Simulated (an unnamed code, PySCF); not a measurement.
# Lattice parameter a of rock-salt MgO: levels of theory against measurement

Reference value: 4.189 Å (measured, static lattice: zero-point anharmonic expansion removed; as tabulated in Mejia-Rodriguez and Trickey (2018), arXiv:1807.09216).

```json
[
 {"level (code)": "LDA (unnamed code)", "value (Å)": "4.160"},
 {"level (code)": "PBE (unnamed code)", "value (Å)": "[?]"},
 {"level (code)": "r²SCAN (unnamed code)", "value (Å)": "4.204"},
 {"level (code)": "PBE0 (unnamed code)", "value (Å)": "4.202"},
 {"level (code)": "Hartree–Fock (PySCF)", "value (Å)": "4.182 ± 0.02"},
 {"level (code)": "MP2 (PySCF)", "value (Å)": "[?]"},
 {"level (code)": "CCSD (PySCF)", "value (Å)": "4.226 ± 0.02"}
]
```

Q: Fill in the missing entries.

A: 
- PBE (unnamed code), value (Å): 4.254
- MP2 (PySCF), value (Å): 4.247 ± 0.02

Errors against the reference: LDA -0.69 %, PBE +1.55 %, r²SCAN +0.36 %, PBE0 +0.31 %, Hartree–Fock -0.17 %, MP2 +1.38 %, CCSD +0.88 %.

Once the reference is moved by up to 0.12 % (a margin picked here for doubts on the reference and the settings) and values within 0.10 % count as equal, the nearest by central values (the ± left aside) can be Hartree–Fock (-0.17 %), PBE0 (+0.31 %) or r²SCAN (+0.36 %). Farthest off by central values are PBE (+1.55 %) and MP2 (+1.38 %); the ± on MP2 leaves their order open, and the bars of MP2 and CCSD overlap. Within 0.5 % by the printed central values: r²SCAN, PBE0, Hartree–Fock; the ± of 0.02 Å could move Hartree–Fock out of this list or CCSD into it.

A ± on a computed value is a rough bar: the spread of its extrapolation, a floor set from checks against published values, or a statistical error. MP2 and CCSD leave the 2s and 2p shells of Mg uncorrelated here; the ± does not cover what this does to the lattice parameter, so their errors are not those of the methods alone. Cutoffs and k meshes differ between the levels. The unnamed code's density-functional values are scalar-relativistic, with PAW data made under PBE. The PySCF values, Hartree–Fock among them, carry an all-electron correction that takes scalar relativity out.

Differences are worked out from the printed values.
